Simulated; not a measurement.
Species: C₂H₅, charge 0, doublet. C2H5 (SMILES [CH2]C, doublet).
B3LYP-D3(BJ)/def2-TZVP minimum from the program:
```
C
H 1 1.0926
H 1 1.0926 2 108.27
H 1 1.1011 2 106.35 3 113.94
C 1 1.4831 2 111.85 4 122.36
H 5 1.0812 1 120.96 2 154.81
H 5 1.0812 6 117.62 1 -172.29
```
Charge 0, spin multiplicity 2.

Total energies in hartree. Radicals and triplets start from unrestricted determinants; spin-orbit coupling is neglected. Cores are frozen in correlated methods. No relativity. Where a partner has so few electrons that a lower coupled-cluster level is exact, that level stands in.

| species | HF/cc-pVTZ | CCSD(T)/cc-pVTZ | HF/cc-pVQZ | CCSD(T)/cc-pVQZ | CCSDT(Q)/cc-pVTZ |
|---|---|---|---|---|---|
| 1: C2H5 (SMILES [CH2]C, doublet) | -78.62785 | -79.00245 | -78.63306 | -79.02569 | -79.00353 |
| 2: C (triplet) | -37.69157 | -37.78076 | -37.69331 | -37.78654 | -37.78126 |
| 3: H (doublet) | -0.49981 | -0.49981 | -0.49995 | -0.49995 | -0.49981 |

Question: Work out the enthalpy of formation at 298 K (by atomisation, with harmonic B3LYP-D3(BJ) thermal terms and the atoms' measured values of the G2/97 table; no spin-orbit terms) in kcal/mol: take Hartree-Fock from cc-pVQZ, extrapolate the CCSD(T) correlation energy as X^-3 (X = 3, 4), and add CCSDT(Q) - CCSD(T) in cc-pVTZ. The further terms named in the bracket sum to +1.00834 hartree. 1 hartree = 627.51 kcal/mol.

Answer: 
Species 1: correlation (64·(-0.39263) - 27·(-0.37460))/37 = -0.40579; step -0.00108; E1 = -78.63306 + (-0.40579) + (-0.00108) = -79.03993
Species 2: correlation (64·(-0.09323) - 27·(-0.08919))/37 = -0.09618; step -0.00050; E2 = -37.69331 + (-0.09618) + (-0.00050) = -37.78999
Species 3: correlation (64·(0.00000) - 27·(0.00000))/37 = 0.00000; step +0.00000; E3 = -0.49995 + (0.00000) + (+0.00000) = -0.49995
+1·E1 -2·E2 -5·E3 +1.00834 = 0.04814 hartree = 30.2 kcal/mol. Measured: 28.9 kcal/mol, 120.9 kJ/mol (G2/97 table in ASE (Curtiss et al.)); atomic spin-orbit terms, which the calculations lack, would raise the computed values. The composite differs from it by +1.3 kcal/mol; core, relativistic and spin-orbit terms are not in it.
